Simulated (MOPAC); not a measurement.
A run for MOPAC: AM1 on CHN (SMILES C#N).

```
AM1 1SCF PRECISE CHARGE=0 THREADS=1
CHN

C      0.28375139 1    -0.33623757 1     3.77287694 1
N      0.42247213 1    -0.43631576 1     4.90671018 1
H      0.15435704 1    -0.24267668 1     2.71300230 1
```

The log:

```
*******************************************************************************
 **                                                                           **
 **                              MOPAC v23.2.5                                **
 **                                                                           **
 *******************************************************************************
 ** MOPAC's Digital Object Identifier: https://doi.org/10.5281/zenodo.6511958 **
 **                                                                           **
 ** Please cite the open-source release paper for use of this MOPAC version:  **
 ** J. E. Moussa and J. J. P. Stewart (2026)                                  **
 ** MOPAC: An open-source semiempirical molecular orbital program             **
 ** J. Open Source Softw., 11(119), 8025, https://doi.org/10.21105/joss.08025 **
 *******************************************************************************

                              AM1 CALCULATION RESULTS

 *******************************************************************************
 *  AM1        - The AM1 Hamiltonian to be used
 *
 *
 *
 *                 CHARGE ON SYSTEM = 0
 *
 *
 *
 *  PRECISE    - TIGHTER CRITERIA TO BE USED
 *  1SCF       - DO 1 SCF AND THEN STOP
 *  THREADS=1  - MULTI-THREADING NOT USED
 *  T=         - A TIME OF 172800.0 SECONDS REQUESTED
 *  DUMP=N     - RESTART FILE WRITTEN EVERY 7200.0 SECONDS REQUESTED
 *******************************************************************************
AM1 1SCF PRECISE CHARGE=0 THREADS=1
 CHN

   ATOM   CHEMICAL          X               Y               Z
  NUMBER   SYMBOL      (ANGSTROMS)     (ANGSTROMS)     (ANGSTROMS)

     1       C          0.28375139  *  -0.33623757  *   3.77287694  *
     2       N          0.42247213  *  -0.43631576  *   4.90671018  *
     3       H          0.15435704  *  -0.24267668  *   2.71300230  *



          CARTESIAN COORDINATES

    NO.       ATOM           X           Y           Z

     1         C          0.2838     -0.3362      3.7729
     2         N          0.4225     -0.4363      4.9067
     3         H          0.1544     -0.2427      2.7130

  H: (AM1): M.J.S. DEWAR ET AL, J. AM. CHEM. SOC. 107 3902-3909 (1985)
  C: (AM1): M.J.S. DEWAR ET AL, J. AM. CHEM. SOC. 107 3902-3909 (1985)
  N: (AM1): M.J.S. DEWAR ET AL, J. AM. CHEM. SOC. 107 3902-3909 (1985)

           Empirical Formula: C H N  =     3 atoms



      MOLECULAR POINT GROUP   :   C*v


      RHF CALCULATION, NO. OF DOUBLY OCCUPIED LEVELS = 5


 -------------------------------------------------------------------------------
 AM1 1SCF PRECISE CHARGE=0 THREADS=1
 CHN



     1SCF WAS SPECIFIED, SO BFGS WAS NOT USED
     SCF FIELD WAS ACHIEVED


                              AM1 CALCULATION
                                                       MOPAC v23.2.5 Linux




          FINAL HEAT OF FORMATION =         31.30201 KCAL/MOL =     130.96762 KJ/MOL


          COSMO AREA              =         61.04 SQUARE ANGSTROMS
          COSMO VOLUME            =         43.63 CUBIC ANGSTROMS

          IONIZATION POTENTIAL    =         13.823684 EV
          HOMO LUMO ENERGIES (EV) =        -13.824  1.812
          NO. OF FILLED LEVELS    =          5
          MOLECULAR WEIGHT        =         27.0256         POINT GROUP:  C*v

          MOLECULAR DIMENSIONS (Angstroms)

            Atom       Atom       Distance
            H     3    N     2     2.21850
            C     1    N     2     0.00014
            H     3    C     1     0.00000


          SCF CALCULATIONS        =          1





   ATOM   CHEMICAL          X               Y               Z
  NUMBER   SYMBOL      (ANGSTROMS)     (ANGSTROMS)     (ANGSTROMS)

     1       C          0.28375139  *  -0.33623757  *   3.77287694  *
     2       N          0.42247213  *  -0.43631576  *   4.90671018  *
     3       H          0.15435704  *  -0.24267668  *   2.71300230  *

                             CARTESIAN COORDINATES

   1    C        0.283751390    -0.336237570     3.772876940
   2    N        0.422472130    -0.436315760     4.906710180
   3    H        0.154357040    -0.242676680     2.713002300


           Empirical Formula: C H N  =     3 atoms



      MOLECULAR POINT GROUP   :   C*v


                  EIGENVALUES
 -36.91616 -21.30385 -13.94354 -13.82368 -13.82368   1.81230   1.81230   3.04870
   6.45640


              NET ATOMIC CHARGES AND DIPOLE CONTRIBUTIONS

  ATOM NO.   TYPE          CHARGE      No. of ELECS.   s-Pop       p-Pop
    1          C          -0.190025        4.1900     1.31753     2.87249
    2          N          -0.046825        5.0468     1.81602     3.23080
    3          H           0.236850        0.7631     0.76315
 DIPOLE           X         Y         Z       TOTAL
 POINT-CHG.    -0.178     0.129    -1.461     1.477
 HYBRID        -0.106     0.077    -0.870     0.880
 SUM           -0.285     0.206    -2.331     2.357


          ATOMIC ORBITAL ELECTRON POPULATIONS

     Atom    s        px        py        pz
    1  C   1.31753   0.94966   0.94949   0.97335
    2  N   1.81602   1.05184   1.05130   1.12766
    3  H   0.76315

 **********************
 *                    *
 * JOB ENDED NORMALLY *
 *                    *
 **********************




 == MOPAC DONE ==
```

The run finished.

Cost: roughly 0.03 core-seconds.
